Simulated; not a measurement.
# AlHO (singlet): the correlation ladder at distance Al1–O2 = 2.082 Å, 6-31G

Aim: climb from Hartree-Fock through coupled cluster and multireference methods for AlHO (singlet) at one geometry and basis, and see what each rung misses.

Computed with an electronic-structure code, Gaussian basis. Level: 6-31G, core rule «outside noble gas», up to 6 orbitals frozen.

Plan: UHF; CCSD(T) on RHF; BCCD(T) on RHF; CISD; CCSDT(Q) on RHF; CISDTQ; CCSDTQ on RHF; CASSCF and MRCISD+Q, 2 electrons in 2 orbitals; CASSCF and NEVPT2, 2 electrons in 2 orbitals; Full CI.

41 further runs of the same task are left out: 24 for a known fault of the program, 12 that didn't finish, 5 set aside as unsound or not needed.

## Step 1: What is computed

The geometry derives from a PBE0/def2-TZVP stationary point (not a proven minimum). One bond is set to the value named and the two fragments are kept rigid.

3 atoms, charge 0, spin multiplicity 1.

Atoms are counted from 1 here; the program's logs count them from 0.

Bond lengths: Al1–O2 2.082 Å, O2–H3 0.950 Å. Angles: Al1–O2–H3 180.0°.

In the tables R marks a restricted determinant and U an unrestricted one; 'pair' is the active space of 2 electrons in 2 orbitals; energies count from the table's Hartree-Fock row.

## Step 2: UHF

in.yaml reads:

```yaml
crystal:
  periodic: [false, false, false]
  atoms:
    - {symbol: Al, position_ang: [0.000000, 0.000000, -1.704679]}
    - {symbol: O, position_ang: [0.000000, 0.000000, 0.377321]}
    - {symbol: H, position_ang: [0.000000, 0.000000, 1.327357]}
basis:
  gaussian: {orbitals: 6-31G}
magnetization: {spin_polarized: true, initial_magnetization: 0}
hamiltonian: {xc: hf}
output: {orbitals: {seedname: orbitals}}
```

Run with:

```console
> dft run in.yaml --threads 1 --pin off --events-out ev --progress --plain --max-ram 2393MiB
```

Output:

```text
Functional definition: HF
  name "HF"
  cite "Fock, Z. Phys. 61, 126 (1930) doi:10.1007/BF01340294"
  parent pbe
  exchange = exact_x
  correlation = 0
245 factors; integrals over basis functions are off by at most 3.5e-4 eV
mean field evaluation 1: about -8631.0581 eV, gradient 2.9e1 eV
mean field evaluation 2: about -8631.0596 eV, gradient 2.9e1 eV
mean field evaluation 4: about -8634.6057 eV, gradient 1.4e0 eV
mean field evaluation 8: about -8634.6279 eV, gradient 3.0e-3 eV
mean field evaluation 16: about -8634.6007 eV, gradient 4.3e-1 eV
mean field evaluation 32: about -8631.8571 eV, gradient 3.3e0 eV
mean field -8634.62793991 eV, -317.3167240307 hartree, gradient 1.7e-5 eV, S^2 0.000000; 0 other end points of the search recorded, 0 dependent functions left out
reference -8634.62793991 eV, -317.3167240307 hartree; 11, 11 occupied and 13, 13 virtual orbitals, 245 factors
Total energy: -8634.62793991 eV, -317.3167240307 hartree
```

It took 0.19 s on 1 thread of Arm Neoverse V1, shared host.

From the report: ⟨S²⟩ of the determinant 0.000 (pure singlet: 0.00).

The unrestricted search falls back on the restricted solution.

## Step 3: CCSD(T) on RHF

Changes to in.yaml since step 2:

```diff
@@ -8,4 +8,4 @@
   gaussian: {orbitals: 6-31G}
-magnetization: {spin_polarized: true, initial_magnetization: 0}
-hamiltonian: {xc: hf}
-output: {orbitals: {seedname: orbitals}}
+magnetization: {spin_polarized: false}
+correlation: {method: ccsd_t, electrons: outside_noble_gas}
+output: {forces: true}
```

Launched as before.

Output, cut to the lines that bear on the results:

```text
Functional definition: HF
  name "HF"
  cite "Fock, Z. Phys. 61, 126 (1930) doi:10.1007/BF01340294"
  parent pbe
[...]
245 factors; integrals over basis functions are off by at most 3.5e-4 eV
[...]
mean field -8634.62793991 eV, -317.3167240307 hartree, gradient 2.7e-6 eV, S^2 0.000000; 0 other end points of the search recorded, 0 dependent functions left out
6 core orbitals not correlated: weight in the atoms' cores, before any rotation towards them, 1.000 or more for the frozen orbitals, at most 0.000 for the correlated occupied ones
reference -8634.62793991 eV, -317.3167240307 hartree; 5, 5 occupied and 13, 13 virtual orbitals, 245 factors
second order -4.31703238 eV of doubles, -0.00000000 eV of singles
cycle   1  -4.32038728 eV  change   -3.4e-3 eV  update   1.2e-1
[...]
cycle  11  -4.66070307 eV  change    8.5e-7 eV  update   2.0e-6
perturbative correction -0.10252622 eV, -0.0037677691 hartree
[...]
Total energy: -8639.39116920 eV, -317.4917694785 hartree
Atom 0 at     0.000000     0.000000    -1.704679 Å, force     0.000000    -0.000000     4.006561 eV/Å
Atom 1 at     0.000000     0.000000     0.377321 Å, force     0.000000    -0.000000    -5.009398 eV/Å
Atom 2 at     0.000000     0.000000     1.327357 Å, force    -0.000000    -0.000000     1.002837 eV/Å
Dipole moment:     0.000000    -0.000000    -0.201773 e Å
```

Run time: 0.3 s. Hardware: 1 thread of Arm Neoverse V1, shared host.

From the report: correlation -4.7632 eV; T1 0.032; largest double amplitude 0.10.

## Step 4: BCCD(T) on RHF

Changes to in.yaml since step 3:

```diff
@@ -9,3 +9,2 @@
 magnetization: {spin_polarized: false}
-correlation: {method: ccsd_t, electrons: outside_noble_gas}
-output: {forces: true}
+correlation: {method: bccd_t, electrons: outside_noble_gas}
```

The command is unchanged.

Output, cut to the lines that bear on the results:

```text
Functional definition: HF
  name "HF"
  cite "Fock, Z. Phys. 61, 126 (1930) doi:10.1007/BF01340294"
  parent pbe
[...]
245 factors; integrals over basis functions are off by at most 3.5e-4 eV
[...]
mean field -8634.62793991 eV, -317.3167240307 hartree, gradient 2.7e-6 eV, S^2 0.000000; 0 other end points of the search recorded, 0 dependent functions left out
6 core orbitals not correlated: weight in the atoms' cores, before any rotation towards them, 1.000 or more for the frozen orbitals, at most 0.000 for the correlated occupied ones
reference -8634.62793991 eV, -317.3167240307 hartree; 5, 5 occupied and 13, 13 virtual orbitals, 245 factors
second order -4.31703238 eV of doubles, -0.00000000 eV of singles
cycle   1  -4.30561063 eV  change    1.1e-2 eV  update   1.2e-1
[...]
cycle  10  -4.62406234 eV  change   -3.1e-6 eV  update   7.5e-6
perturbative correction -0.14861312 eV, -0.0054614316 hartree
Total energy: -8639.40061537 eV, -317.4921166189 hartree
```

It took 0.24 s on 1 thread of Arm Neoverse V1, shared host.

From the report: correlation -4.7727 eV; largest double amplitude 0.10.

## Step 5: CISD

Changes to in.yaml since step 4:

```diff
@@ -8,3 +8,2 @@
   gaussian: {orbitals: 6-31G}
-magnetization: {spin_polarized: false}
-correlation: {method: bccd_t, electrons: outside_noble_gas}
+correlation: {active_space: {ras: {orbitals: [5, 0, 13], electrons: 10, max_holes: 2, max_particles: 2}, fixed_orbitals: true}}
```

Launched as before.

Output:

```text
Functional definition: HF
  name "HF"
  cite "Fock, Z. Phys. 61, 126 (1930) doi:10.1007/BF01340294"
  parent pbe
  exchange = exact_x
  correlation = 0
245 factors; integrals over basis functions are off by at most 3.5e-4 eV
mean field evaluation 1: about -8631.0581 eV, gradient 4.1e1 eV
mean field evaluation 2: about -8631.0596 eV, gradient 4.1e1 eV
mean field evaluation 4: about -8634.6057 eV, gradient 2.0e0 eV
mean field evaluation 8: about -8634.6278 eV, gradient 1.3e-1 eV
mean field -8634.62793991 eV, -317.3167240307 hartree, gradient 2.7e-6 eV, S^2 0.000000; 0 other end points of the search recorded, 0 dependent functions left out
reference -8634.62793991 eV, -317.3167240307 hartree; 11, 11 occupied and 13, 13 virtual orbitals, 245 factors
state -8638.94746059 eV, -317.4754634876 hartree
Total energy: -8638.94746059 eV, -317.4754634876 hartree
```

Wall time 0.48 s (1 thread of Arm Neoverse V1, shared host).

From the report: 1,764 determinants.

## Step 6: CCSDT(Q) on RHF

Changes to in.yaml since step 5:

```diff
@@ -8,2 +8,3 @@
   gaussian: {orbitals: 6-31G}
-correlation: {active_space: {ras: {orbitals: [5, 0, 13], electrons: 10, max_holes: 2, max_particles: 2}, fixed_orbitals: true}}
+magnetization: {spin_polarized: false}
+correlation: {method: ccsdt_q, electrons: outside_noble_gas}
```

Launched as before.

Output, cut to the lines that bear on the results:

```text
Functional definition: HF
  name "HF"
  cite "Fock, Z. Phys. 61, 126 (1930) doi:10.1007/BF01340294"
  parent pbe
[...]
437 factors; integrals over basis functions are off by at most 8.0e-8 eV
[...]
mean field -8634.62800655 eV, -317.3167264798 hartree, gradient 2.7e-6 eV, S^2 0.000000; 0 other end points of the search recorded, 0 dependent functions left out
6 core orbitals not correlated: weight in the atoms' cores, before any rotation towards them, 1.000 or more for the frozen orbitals, at most 0.000 for the correlated occupied ones
reference -8634.62800655 eV, -317.3167264798 hartree; 5, 5 occupied and 13, 13 virtual orbitals, 437 factors
second order -4.31712045 eV of doubles, -0.00000000 eV of singles
cycle   1  -4.32045071 eV  change   -3.3e-3 eV  update   1.2e-1
[...]
cycle  16  -4.77139905 eV  change    3.2e-7 eV  update   5.5e-7
perturbative correction -0.02882339 eV, -0.0010592399 hartree
Total energy: -8639.42822899 eV, -317.4931314007 hartree
```

Run time: 0.78 s. Hardware: 1 thread of Arm Neoverse V1, shared host.

From the report: correlation -4.8002 eV; T1 0.032; largest double amplitude 0.10.

## Step 7: CISDTQ

Changes to in.yaml since step 6:

```diff
@@ -8,3 +8,2 @@
   gaussian: {orbitals: 6-31G}
-magnetization: {spin_polarized: false}
-correlation: {method: ccsdt_q, electrons: outside_noble_gas}
+correlation: {active_space: {ras: {orbitals: [5, 0, 13], electrons: 10, max_holes: 4, max_particles: 4}, fixed_orbitals: true}}
```

Same command.

Output:

```text
Functional definition: HF
  name "HF"
  cite "Fock, Z. Phys. 61, 126 (1930) doi:10.1007/BF01340294"
  parent pbe
  exchange = exact_x
  correlation = 0
245 factors; integrals over basis functions are off by at most 3.5e-4 eV
mean field evaluation 1: about -8631.0581 eV, gradient 4.1e1 eV
mean field evaluation 2: about -8631.0596 eV, gradient 4.1e1 eV
mean field evaluation 4: about -8634.6057 eV, gradient 2.0e0 eV
mean field evaluation 8: about -8634.6278 eV, gradient 1.3e-1 eV
mean field -8634.62793991 eV, -317.3167240307 hartree, gradient 2.7e-6 eV, S^2 0.000000; 0 other end points of the search recorded, 0 dependent functions left out
reference -8634.62793991 eV, -317.3167240307 hartree; 11, 11 occupied and 13, 13 virtual orbitals, 245 factors
state -8639.39301536 eV, -317.4918373234 hartree
Total energy: -8639.39301536 eV, -317.4918373234 hartree
```

Run time: 2.6 s. Hardware: 1 thread of Arm Neoverse V1, shared host.

From the report: 276,306 determinants.

## Step 8: CCSDTQ on RHF

Changes to in.yaml since step 7:

```diff
@@ -8,2 +8,3 @@
   gaussian: {orbitals: 6-31G}
-correlation: {active_space: {ras: {orbitals: [5, 0, 13], electrons: 10, max_holes: 4, max_particles: 4}, fixed_orbitals: true}}
+magnetization: {spin_polarized: false}
+correlation: {method: ccsdtq, electrons: outside_noble_gas}
```

Same command.

Output, cut to the lines that bear on the results:

```text
Functional definition: HF
  name "HF"
  cite "Fock, Z. Phys. 61, 126 (1930) doi:10.1007/BF01340294"
  parent pbe
[...]
437 factors; integrals over basis functions are off by at most 8.0e-8 eV
[...]
mean field -8634.62800655 eV, -317.3167264798 hartree, gradient 2.7e-6 eV, S^2 0.000000; 0 other end points of the search recorded, 0 dependent functions left out
6 core orbitals not correlated: weight in the atoms' cores, before any rotation towards them, 1.000 or more for the frozen orbitals, at most 0.000 for the correlated occupied ones
reference -8634.62800655 eV, -317.3167264798 hartree; 5, 5 occupied and 13, 13 virtual orbitals, 437 factors
second order -4.31712045 eV of doubles, -0.00000000 eV of singles
cycle   1  -4.32045077 eV  change   -3.3e-3 eV  update   1.2e-1
[...]
cycle  19  -4.79237354 eV  change    1.5e-8 eV  update   4.8e-7
Total energy: -8639.42038009 eV, -317.4928429588 hartree
```

Run time: 9 s. Hardware: 1 thread of Arm Neoverse V1, shared host.

From the report: correlation -4.7924 eV; T1 0.032; largest double amplitude 0.10.

## Step 9: CASSCF and MRCISD+Q, 2 electrons in 2 orbitals

Changes to in.yaml since step 8:

```diff
@@ -8,3 +8,2 @@
   gaussian: {orbitals: 6-31G}
-magnetization: {spin_polarized: false}
-correlation: {method: ccsdtq, electrons: outside_noble_gas}
+correlation: {method: fic_mrcisd_q, electrons: outside_noble_gas, active_space: {window: {electrons: 2, orbitals: 2}}}
```

The command is unchanged.

Output, cut to the lines that bear on the results:

```text
Functional definition: HF
  name "HF"
  cite "Fock, Z. Phys. 61, 126 (1930) doi:10.1007/BF01340294"
  parent pbe
[...]
245 factors; integrals over basis functions are off by at most 3.5e-4 eV
[...]
mean field -8634.62793991 eV, -317.3167240307 hartree, gradient 2.7e-6 eV, S^2 0.000000; 0 other end points of the search recorded, 0 dependent functions left out
reference -8634.62793991 eV, -317.3167240307 hartree; 11, 11 occupied and 13, 13 virtual orbitals, 245 factors
state -8635.16497756 eV, -317.3364598002 hartree
contracted CI cycle   1: correlation 0.00000000 eV, 0.0000000000 hartree, residual 1.75e1 eV
contracted CI cycle   2: correlation -3.55845416 eV, -0.1307707784 hartree, residual 3.61e0 eV
contracted CI cycle   3: correlation -3.81381759 eV, -0.1401552112 hartree, residual 1.44e0 eV
contracted CI cycle   4: correlation -3.85165965 eV, -0.1415458814 hartree, residual 4.79e-1 eV
[...]
contracted CI cycle   4: correlation -4.05819300 eV, -0.1491358421 hartree, residual 4.76e-1 eV
contracted CI cycle   5: correlation -4.06406796 eV, -0.1493517427 hartree, residual 1.87e-1 eV
contracted CI cycle   6: correlation -4.06484869 eV, -0.1493804342 hartree, residual 7.12e-2 eV
contracted CI cycle   7: correlation -4.06496935 eV, -0.1493848681 hartree, residual 2.62e-2 eV
contracted CI cycle   8: correlation -4.06498682 eV, -0.1493855102 hartree, residual 1.08e-2 eV
contracted CI cycle   9: correlation -4.06499001 eV, -0.1493856273 hartree, residual 4.34e-3 eV
contracted CI cycle  10: correlation -4.06499042 eV, -0.1493856427 hartree, residual 1.57e-3 eV
contracted CI cycle  11: correlation -4.06499049 eV, -0.1493856451 hartree, residual 5.12e-4 eV
state -8634.95116842 eV, -317.3286024594 hartree; corrected -8639.32283918 eV, -317.4892583964 hartree
state -8635.16497756 eV, -317.3364598002 hartree; corrected -8639.34925743 eV, -317.4902292494 hartree
[...]
Total energy: -8639.34925743 eV, -317.4902292494 hartree
```

Run time: 0.69 s. Hardware: 1 thread of Arm Neoverse V1, shared host.

From the report: 4 determinants; active occupations 1.98, 0.02.

## Step 10: CASSCF and NEVPT2, 2 electrons in 2 orbitals

Changes to in.yaml since step 9:

```diff
@@ -8,2 +8,2 @@
   gaussian: {orbitals: 6-31G}
-correlation: {method: fic_mrcisd_q, electrons: outside_noble_gas, active_space: {window: {electrons: 2, orbitals: 2}}}
+correlation: {method: sc_nevpt2, electrons: outside_noble_gas, active_space: {window: {electrons: 2, orbitals: 2}}}
```

Launched as before.

Output, cut to the lines that bear on the results:

```text
Functional definition: HF
  name "HF"
  cite "Fock, Z. Phys. 61, 126 (1930) doi:10.1007/BF01340294"
  parent pbe
[...]
245 factors; integrals over basis functions are off by at most 3.5e-4 eV
[...]
mean field -8634.62793991 eV, -317.3167240307 hartree, gradient 2.7e-6 eV, S^2 0.000000; 0 other end points of the search recorded, 0 dependent functions left out
reference -8634.62793991 eV, -317.3167240307 hartree; 11, 11 occupied and 13, 13 virtual orbitals, 245 factors
state -8635.16497756 eV, -317.3364598002 hartree
state -8635.16497756 eV, -317.3364598002 hartree; corrected -8638.97320860 eV, -317.4764097095 hartree
state -8634.95116842 eV, -317.3286024594 hartree
state -8634.95116842 eV, -317.3286024594 hartree; corrected -8638.95085605 eV, -317.4755882687 hartree
state -8635.16497756 eV, -317.3364598002 hartree; corrected -8638.97320860 eV, -317.4764097095 hartree
[...]
Total energy: -8638.97320860 eV, -317.4764097095 hartree
```

Wall time 0.36 s (1 thread of Arm Neoverse V1, shared host).

From the report: 4 determinants; active occupations 1.98, 0.02.

## Step 11: Full CI

Changes to in.yaml since step 10:

```diff
@@ -8,2 +8,2 @@
   gaussian: {orbitals: 6-31G}
-correlation: {method: sc_nevpt2, electrons: outside_noble_gas, active_space: {window: {electrons: 2, orbitals: 2}}}
+correlation: {method: fci, electrons: outside_noble_gas}
```

The command is unchanged.

Output:

```text
Functional definition: HF
  name "HF"
  cite "Fock, Z. Phys. 61, 126 (1930) doi:10.1007/BF01340294"
  parent pbe
  exchange = exact_x
  correlation = 0
437 factors; integrals over basis functions are off by at most 8.0e-8 eV
mean field evaluation 1: about -8631.0581 eV, gradient 4.1e1 eV
mean field evaluation 2: about -8631.0597 eV, gradient 4.1e1 eV
mean field evaluation 4: about -8634.6058 eV, gradient 2.0e0 eV
mean field evaluation 8: about -8634.6279 eV, gradient 1.4e-1 eV
mean field -8634.62800655 eV, -317.3167264798 hartree, gradient 2.7e-6 eV, S^2 0.000000; 0 other end points of the search recorded, 0 dependent functions left out
6 core orbitals not correlated: weight in the atoms' cores, before any rotation towards them, 1.000 or more for the frozen orbitals, at most 0.000 for the correlated occupied ones
reference -8634.62800655 eV, -317.3167264798 hartree; 5, 5 occupied and 13, 13 virtual orbitals, 437 factors
state -8639.41958257 eV, -317.4928136505 hartree
Total energy: -8639.41958257 eV, -317.4928136505 hartree
```

It took 1.8 min on 1 thread of Arm Neoverse V1, shared host; peak memory 1.2 GiB.

From the report: 18,367,552 determinants, symmetry A1.

## Step 12: Natural occupations

Natural occupations of the FCI state about the gap (report; correlated orbitals 1 to 10): 1.985, 1.965, 1.962, 1.962, 1.905, 0.057, 0.057, 0.033, 0.025, 0.015. The count of effectively unpaired electrons, Σ n²(2 − n)², is 0.08; a single determinant of this spin has 0.

## Step 13: The ladder

The yardstick is full CI for this spin, exact in this basis with these frozen cores. Rows without a time come out of other runs: HF, MP2 and CCSD of CCSD(T), CCSDT of CCSDT(Q), CASSCF and MRCISD of the multireference runs. The times of RCCSD(T) include forces.

Differences are taken before rounding.

```
       method  energy from the lowest RHF (kcal/mol)  from FCI (kcal/mol)     time
          RHF                                   0.00              +110.50         
         RMP2                                 -99.55               +10.94         
         CISD                                 -99.61               +10.89   0.48 s
        RCCSD                                -107.48                +3.02         
     RCCSD(T)                                -109.84                +0.66    0.3 s
      BCCD(T)                                -110.06                +0.44   0.24 s
       RCCSDT                                -110.03                +0.47         
       CISDTQ                                -109.89                +0.61    2.6 s
    RCCSDT(Q)                                -110.70                -0.20   0.78 s
      RCCSDTQ                                -110.52                -0.02      9 s
  CASSCF pair                                 -12.38               +98.11         
  NEVPT2 pair                                -100.20               +10.29   0.36 s
  MRCISD pair                                -101.34                +9.16         
MRCISD+Q pair                                -108.88                +1.62   0.69 s
          FCI                                -110.50                    0  1.8 min
```

Among the levels timed on like hardware and quicker than the yardstick, those that no quicker one beats, quickest first: BCCD(T) (0.24 s, +0.44 kcal/mol); RCCSDT(Q) (0.78 s, -0.20 kcal/mol); RCCSDTQ (9 s, -0.02 kcal/mol). Runs this short are mostly start-up, so their order is noise.

## Step 14: Summary of results

```
                         quantity                                                  value
         FCI below the RHF energy                                             -4.7916 eV
                    RMP2 from FCI                                        +10.94 kcal/mol
                   RCCSD from FCI                                         +3.02 kcal/mol
                RCCSD(T) from FCI                                         +0.66 kcal/mol
               RCCSDT(Q) from FCI                                         -0.20 kcal/mol
             NEVPT2 pair from FCI                                        +10.29 kcal/mol
           MRCISD+Q pair from FCI                                         +1.62 kcal/mol
levels within 1 kcal/mol (43 meV)  RCCSD(T), BCCD(T), RCCSDT, CISDTQ, RCCSDT(Q), RCCSDTQ
                    T1 diagnostic                                                  0.032
   effectively unpaired electrons                                                   0.08
```

RCCSD(T) lands +0.66 kcal/mol from the yardstick (0.6 % of the correlation energy). RCCSDT(Q) falls below full CI, which methods that aren't variational can do. One determinant dominates. Of the multireference levels listed MRCISD+Q pair comes nearest in total energy (+1.62 kcal/mol), which doesn't show that its space is the better one. These misses are within one basis, not against nature.
